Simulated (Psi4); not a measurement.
# C2H6S (dimethyl sulfide): HF/3-21G

What is the vertical ionisation energy of C2H6S (dimethyl sulfide) at HF/3-21G? 

Program for the calculation: Psi4 1.11.

1 further run of the same task is left out (set aside as unsound or not needed).

**What was measured.**

From NIST CCCBDB, for the gas: dipole moment 1.5 D.

The runs below are set against these values where they give the same quantity.

## Step 1: The structure to begin with

The species is C2H6S (9 atoms), meant as a singlet with charge 0. SMILES: `CSC`. The coordinates come from a PBE0-D4/def2-TZVP relaxation.

Bond lengths: C1–S2 1.795 Å, S2–C3 1.795 Å, C1–H4 1.092 Å, C1–H5 1.090 Å, C1–H6 1.092 Å, C3–H7 1.092 Å, C3–H8 1.090 Å, C3–H9 1.092 Å. Some angles: C1–S2–C3 99.4°, S2–C1–H4 111.2°, S2–C1–H5 107.2°, S2–C1–H6 111.2°, S2–C3–H7 111.2°, S2–C3–H8 107.2°, S2–C3–H9 111.2°, H4–C1–H5 108.7°, H4–C1–H6 109.7°, H5–C1–H6 108.7°.

## Step 2: The energy at HF/3-21G

Contents of input.json:

```json
{
 "schema_name": "qcschema_input",
 "schema_version": 1,
 "molecule": {
  "schema_name": "qcschema_molecule",
  "schema_version": 2,
  "symbols": ["C", "S", "C", "H", "H", "H", "H", "H", "H"],
  "geometry": [-0.89743094, 1.97835428, -1.38422439, 1.56185864, -0.35035522, -1.57981104, 0.98757087, -2.00953476, 1.32299726, -2.76145679, 1.09452937, -1.33546945, -0.76477216, 3.14828372, -3.0753403, -0.65649086, 3.18248777, 0.27419926, -0.8962971, -2.85121878, 1.34265041, 2.38634615, -3.51734724, 1.45017583, 1.20810191, -0.76307141, 2.95269707],
  "molecular_charge": 0,
  "molecular_multiplicity": 1,
  "fix_symmetry": "c1"
 },
 "driver": "energy",
 "model": {
  "method": "scf",
  "basis": "3-21G"
 },
 "keywords": {
  "reference": "rhf",
  "puream": true,
  "e_convergence": 1e-09,
  "d_convergence": 1e-08,
  "scf_type": "pk",
  "scf_properties": ["WIBERG_LOWDIN_INDICES", "DIPOLE", "LOWDIN_CHARGES"]
 }
}
```

Command:

```
$ psi4 --qcschema input.json -n 1 --memory 1600MB
```

stdout, cut to the lines that bear on the results:

```text
[...]
  Running in c1 symmetry.
[...]
  Nuclear repulsion =  111.397065927313164
[...]
  Multiplicity = 1
[...]
  Nalpha       = 17
  Nbeta        = 17
[...]
    Number of basis functions: 43
[...]
   @RHF iter   1:  -474.30853817473957   -5.48375e-01   5.00290e-03 DIIS/ADIIS
[...]
   @RHF iter   9:  -474.34249933369824   -7.27596e-12   7.53003e-09 DIIS
[...]
    Orbital Energies [Eh]
    ---------------------
    Doubly Occupied:
       1A    -91.295519     2A    -11.197278     3A    -11.197063
       4A     -8.897279     5A     -6.572633     6A     -6.570307
       7A     -6.567240     8A     -1.080752     9A     -0.960650
      10A     -0.809880    11A     -0.610473    12A     -0.608310
      13A     -0.582274    14A     -0.569169    15A     -0.492456
      16A     -0.428539    17A     -0.338550
[...]
  @RHF Final Energy:  -474.34249933369824
   => Energetics <=
    Nuclear Repulsion Energy =            111.3970659273131645
    One-Electron Energy =                -873.9223853851035528
    Two-Electron Energy =                 288.1828201240921317
    Total Energy =                       -474.3424993336982425
[...]
 Multipole Moments:
 ------------------------------------------------------------------------------------
     Multipole            Electronic (a.u.)      Nuclear  (a.u.)        Total (a.u.)
 ------------------------------------------------------------------------------------
 L = 1.  Multiply by 2.5417464519 to convert [e a0] to [Debye]
 Dipole X            :          2.5838666           -3.1025308           -0.5186643
 Dipole Y            :         -0.5702516            0.6846892            0.1144376
 Dipole Z            :         -2.6391409            3.1688697            0.5297288
 Magnitude           :                                                    0.7501475
[...]
```

The result, in JSON:

```text
{
 "driver": "energy",
 "model": {
  "method": "scf",
  "basis": "3-21G"
 },
 "success": true,
 "return_result": -474.34249933369824,
 "properties": {
  "calcinfo_nbasis": 43,
  "calcinfo_nmo": 43,
  "calcinfo_nalpha": 17,
  "calcinfo_nbeta": 17,
  "calcinfo_natom": 9,
  "nuclear_repulsion_energy": 111.39706592731316,
  "return_energy": -474.34249933369824,
  "scf_one_electron_energy": -873.9223853851036,
  "scf_two_electron_energy": 288.18282012409213,
  "scf_dipole_moment": [-0.5186642524365288, 0.1144376098220512, 0.5297288235491733],
  "scf_total_energy": -474.34249933369824,
  "scf_iterations": 9
 }
}
```

Run time: 1 s. Hardware: 1 thread of AMD EPYC 9R45 (Zen 5), shared host; peak memory 0.18 GiB.

## Step 3: The doublet cation

Contents of run.py:

```python
import numpy as np
from ase.calculators.psi4 import Psi4
from ase import Atoms

atoms = Atoms(['C', 'S', 'C', 'H', 'H', 'H', 'H', 'H', 'H'], positions=[
    [-0.474900, 1.046900, -0.732500],
    [0.826500, -0.185400, -0.836000],
    [0.522600, -1.063400, 0.700100],
    [-1.461300, 0.579200, -0.706700],
    [-0.404700, 1.666000, -1.627400],
    [-0.347400, 1.684100, 0.145100],
    [-0.474300, -1.508800, 0.710500],
    [1.262800, -1.861300, 0.767400],
    [0.639300, -0.403800, 1.562500],
])
calc = Psi4(atoms=atoms, method='hf', basis='3-21G', memory='1600MB', num_threads=1, charge=1, multiplicity=2, label='psi4-calc', reference='uhf')
calc.psi4.set_options({'puream': True, 'e_convergence': 1e-09, 'd_convergence': 1e-08, 'scf_type': 'pk', 'maxiter': 200})
atoms.calc = calc

print(f'energy: {atoms.get_potential_energy():.6f} eV')
```

Command:

```
$ python run.py
```

psi4-calc.dat, cut to the lines that bear on the results:

```text
[...]
  Running in c1 symmetry.
[...]
  Nuclear repulsion =  111.397065897572247
[...]
  Multiplicity = 2
[...]
  Nalpha       = 17
  Nbeta        = 16
[...]
    Number of basis functions: 43
[...]
   @UHF iter   1:  -473.99562000721204   -2.35457e-01   5.65399e-03 DIIS/ADIIS
[...]
   @UHF iter  13:  -474.05061100000182   -1.59162e-12   9.14901e-09 DIIS
[...]
   @S^2 Observed:                7.588379994E-01
[...]
    Orbital Energies [Eh]
    ---------------------
    Alpha Occupied:
       1A    -91.647503     2A    -11.432216     3A    -11.431993
       4A     -9.248943     5A     -6.935896     6A     -6.919733
       7A     -6.916836     8A     -1.387582     9A     -1.200625
      10A     -1.085782    11A     -0.872750    12A     -0.846036
      13A     -0.828745    14A     -0.804963    15A     -0.742605
      16A     -0.715642    17A     -0.687418
    Alpha Virtual:
      18A     -0.039002    19A      0.003061    20A      0.063681
      21A      0.090869    22A      0.104897    23A      0.131696
      24A      0.145065    25A      0.153804    26A      0.425935
[...]
  @UHF Final Energy:  -474.05061100000182
   => Energetics <=
    Nuclear Repulsion Energy =            111.3970658975722472
    One-Electron Energy =                -864.4530787004086960
    Two-Electron Energy =                 279.0054018028346263
    Total Energy =                       -474.0506110000018225
  UHF NO Occupations:
  HONO-2 :   15  A 1.9984055
  HONO-1 :   16  A 1.9980868
[...]
 Multipole Moments:
 ------------------------------------------------------------------------------------
     Multipole            Electronic (a.u.)      Nuclear  (a.u.)        Total (a.u.)
 ------------------------------------------------------------------------------------
 L = 1.  Multiply by 2.5417464519 to convert [e a0] to [Debye]
 Dipole X            :          2.6897777           -3.1025308           -0.4127531
 Dipole Y            :         -0.5936023            0.6846892            0.0910869
 Dipole Z            :         -2.7472963            3.1688697            0.4215734
 Magnitude           :                                                    0.5969808
[...]
```

The script printed:

```text
energy: -12899.574171 eV
```

Run time: 1.1 s. Hardware: 1 thread of AMD EPYC 9R45 (Zen 5), shared host; peak memory 0.19 GiB.

## Step 4: Results

Level: HF/3-21G.

| quantity | value |
| --- | --- |
| singlet C2H6S: total energy | -474.34250 Eh |
| singlet C2H6S: dipole moment | 1.91 D |
| singlet C2H6S: HOMO energy | -9.21 eV |
| singlet C2H6S: LUMO energy | 5.92 eV |
| singlet C2H6S: HOMO–LUMO gap | 15.13 eV |
| doublet cation: total energy | -474.05061 Eh |
| doublet cation: HOMO energy (highest over α and β) | -18.71 eV |
| doublet cation: LUMO energy (lowest over α and β) | -6.72 eV |
| doublet cation: ⟨S²⟩ | 0.759 |
| vertical ionisation energy (to the doublet cation) | 7.943 eV |

Removing an electron at fixed nuclei costs 7.94 eV (766 kJ/mol). −ε(HOMO) before ionisation, 9.21 eV, is 1.27 eV above this ionisation energy. At HF/3-21G: The measured dipole moment is 1.50 D (NIST CCCBDB); the computed value is 0.41 D (27 %) too high.
